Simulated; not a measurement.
**Data sheet: Mg$_{2}$Si (DFT)**

Mg₂Si:
```cif
data_Mg8Si4
_chemical_formula_sum 'Si4 Mg8'
_space_group_name_H-M_alt 'Fm-3m'
_space_group_IT_number 225
_space_group_name_Hall '-F 4 2 3'
_cell_length_a 6.33801
_cell_length_b 6.33801
_cell_length_c 6.33801
_cell_angle_alpha 90.000
_cell_angle_beta 90.000
_cell_angle_gamma 90.000
loop_
_atom_site_label
_atom_site_type_symbol
_atom_site_symmetry_multiplicity
_atom_site_Wyckoff_symbol
_atom_site_fract_x
_atom_site_fract_y
_atom_site_fract_z
_atom_site_occupancy
Si1 Si 4 a 0.00000 0.00000 0.00000 1
Mg1 Mg 8 c 0.25000 0.25000 0.25000 1
```
(The calculation used a cell of 3 atoms; values per cell refer to that cell.)

Space group Fm-3m (No. 225), fluorite or antifluorite type; conventional cell a = b = c = 6.338 Å, α = β = γ = 90.00°.

Method: r²SCAN (plane waves, PAW). Geometry: relaxed at this level of theory. Other levels are named where they apply.

**Cell and energy**

- Volume per atom = 21.22 Å³
- Density = 2.00 g/cm³
- Formation energy from the elements (no fitted shifts) = -0.20 eV/atom

**Electronic structure**

- Band gap = 0.45 eV (indirect)
- Valence-band maximum = at Γ
- Conduction-band minimum = at X (3 equivalent valleys)
- Smallest direct gap on the standard path = 2.48 eV
- Electron effective mass = 0.19, 0.19, 0.56 mₑ (principal values)
- Hole effective mass, band 1 of 3 at the edge = 0.34 along [100], 7.5 along [110], 0.94 along [111] (mₑ)
- Hole effective mass, band 2 of 3 at the edge = 0.34 along [100], 0.34 along [110], 0.94 along [111] (mₑ)
- Hole effective mass, band 3 of 3 at the edge = 0.17 along [100], 0.12 along [110], 0.10 along [111] (mₑ)
- HSE06 gap on the r²SCAN cell = 0.56 eV

**Mechanics**

- Bulk modulus (Birch–Murnaghan fit) = 58.1 GPa
- Pressure derivative B′ = 4.0
- Elastic constants (relaxed ions, GPa) = C11 = 128, C12 = 23.2, C44 = 50.2
- Mechanical stability = stable (all eigenvalues of C positive)
- Hill bulk and shear moduli = 58.2 and 51.1 GPa
- Young's modulus = 119 GPa
- Poisson's ratio = 0.16
- Debye temperature from the elastic constants = 597 K

**Dielectric response**

- Electronic dielectric constant ε∞ (DFPT) = 12.8
- Static dielectric constant ε0 (ions relaxed, cell fixed) = 19.7
- Born charges (a third of the trace) = Si -3.60, Mg +1.80 e

**Phonons**

Highest zone-centre frequency (without LO–TO term): 284 cm⁻¹
Zone-centre stability: no imaginary mode at Γ
Dynamical stability on the path: stable (no imaginary branch)
Zero-point energy: 42.8 meV/atom
Vibrational entropy at 300 K: 25.2 J/(K·mol of atoms)

**Charges**

Bader charges: Si -3.11, Mg +1.56 e

Measured values beside these (the calculation is for a static lattice, so differences also hold thermal and zero-point effects unless the basis says static lattice):

| quantity | measured | r²SCAN | basis and source |
|---|---|---|---|
| gap (eV) | 0.77 | 0.45; HSE06 0.56 | indirect, Γ–X; temperature not stated; as given in Byungki Ryu, Sungjin Park, Eun-Ae Choi et al., Journal of the Korean Physical Society (2019), arXiv:1905.06140 |
| B₀ (GPa) | 55.0 | 58.1 | temperature not stated; sources disagree; as given in M. Råsander, M. A. Moram, The Journal of Chemical Physics (2015), arXiv:1505.02379 |
| C11 (GPa) | 121 | 128 | temperature not stated; as given in M. Råsander, M. A. Moram, The Journal of Chemical Physics (2015), arXiv:1505.02379 |
| C12 (GPa) | 22.0 | 23.2 | temperature not stated; as given in M. Råsander, M. A. Moram, The Journal of Chemical Physics (2015), arXiv:1505.02379 |
| C44 (GPa) | 46.0 | 50.2 | temperature not stated; as given in M. Råsander, M. A. Moram, The Journal of Chemical Physics (2015), arXiv:1505.02379 |
| ΔH_f (eV/atom) | -0.27 | -0.20 | room temperature; 298 K; as given in Amanda Wang, Ryan Kingsbury, Matthew McDermott et al., Scientific Reports (2021), doi:10.1038/s41598-021-94550-5 |

The cell was relaxed with r²SCAN under the symmetry of its start. The references are the lowest solids computed at this level, not always the standard phases.

Potentials: the later of the program's two PAW sets.
